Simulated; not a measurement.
Property card for Fe₂O₃

Fe2O3:
```cif
data_Fe4O6
_chemical_formula_sum 'Fe4 O6'
_space_group_name_H-M_alt 'P 1'
_space_group_IT_number 1
_cell_length_a 5.16442
_cell_length_b 5.16442
_cell_length_c 5.16442
_cell_angle_alpha 54.111
_cell_angle_beta 54.111
_cell_angle_gamma 54.111
loop_
_space_group_symop_operation_xyz
  'x, y, z'
loop_
_atom_site_label
_atom_site_type_symbol
_atom_site_fract_x
_atom_site_fract_y
_atom_site_fract_z
_atom_site_occupancy
Fe1 Fe 0.34535 0.34535 0.34535 1
Fe2 Fe 0.15465 0.15465 0.15465 1
Fe3 Fe 0.65465 0.65465 0.65465 1
Fe4 Fe 0.84535 0.84535 0.84535 1
O1 O 0.56400 0.93600 0.25000 1
O2 O 0.25000 0.56400 0.93600 1
O3 O 0.93600 0.25000 0.56400 1
O4 O 0.43600 0.06400 0.75000 1
O5 O 0.75000 0.43600 0.06400 1
O6 O 0.06400 0.75000 0.43600 1
```
The run is spin-polarised; directions of the spins, atom by atom: ↑ ↑ ↑ ↑ 0 0 0 0 0 0.

Space group R-3c (No. 167), corundum; conventional cell a = b = 4.698 Å, c = 13.184 Å, α = β = 90.00°, γ = 120.00°.

Method: DFT-PBEsol with PAW potentials. Structure relaxed to zero pressure with the same functional. Other levels are named where they apply.

### Cell and energy

| Property | Value |
|---|---|
| Volume per atom | 8.40 Å³ |
| Density | 6.31 g/cm³ |
| Formation energy from the elements (no fitted shifts) | -1.27 eV/atom |

### Electronic structure

| Property | Result |
|---|---|
| Electronic character | metallic (no gap) |
| Density of states at the Fermi level | 1.1 states/eV per atom (mean over ±0.08 eV) |

### Magnetism

| Item | Result |
|---|---|
| Magnetic order | ferromagnetic |
| Net moment | 0.40 μB per atom |

### Mechanics

| Property | Value |
|---|---|
| Bulk modulus (Birch–Murnaghan fit) | 289 GPa |
| Pressure derivative B′ | 4.6 |

Measured values beside these (the calculation is for a static lattice, so differences also hold thermal and zero-point effects unless the basis says static lattice):

| quantity | measured | PBEsol | basis and source |
|---|---|---|---|
| gap (eV) | 2.60 | 0.00 | photoemission and inverse photoemission; temperature not stated; as given in Gareth S. Parkinson, Surface Science Reports (2016), arXiv:1602.06774 |
| a (Å) | 5.034 | 4.698 | room temperature; as given in Haibo Guo, Amanda S. Barnard, Physical Review B (2011), arXiv:1101.3105 |
| c (Å) | 13.752 | 13.184 | room temperature; as given in Haibo Guo, Amanda S. Barnard, Physical Review B (2011), arXiv:1101.3105 |
| B₀ (GPa) | 204 | 289 | room temperature; 300 K; sources disagree; as given in Stixrude, Lithgow-Bertelloni (2024), HeFESTo parameters 010123, as shipped in burnman 2.1.0 |

Symmetry was held in the PBEsol relaxation. The final state is ferromagnetic, chosen from 5 collinear starts compared on coarse meshes (ties went to the first, and starts can fall back to one state), not a proven ground state. Textbook magnetic order: antiferromagnetic. The volume lies 16 % below the measured one (room temperature; 300 K; as given in Stixrude, Lithgow-Bertelloni (2024), HeFESTo parameters 010123, as shipped in burnman 2.1.0). No Hubbard U is applied. The references are the lowest solids computed at this level, not always the standard phases (solids in place of the gases).

Potentials: the later of the program's two PAW sets.
